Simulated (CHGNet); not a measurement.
Anti-La2O3-type Mg3Sb2

The numbers are results of the machine-learned potential CHGNet-r²SCAN (trained on r²SCAN data), not measurements.

Cell: relaxed at this level.

| Item | Value |
|---|---|
| lattice parameter a | 4.567 Å |
| c axis length | 7.375 Å |

Measured, for comparison: lattice constant a 4.562 Å, lattice parameter c 7.229 Å (299 K, no zero-point or thermal correction; as tabulated in arXiv:1807.00599). Computed (rounded) less measured: lattice constant a +0.1 %, lattice parameter c +2.0 %.

A machine-learned potential is trained on density-functional data: it inherits that level's misses and adds fitting errors of its own.
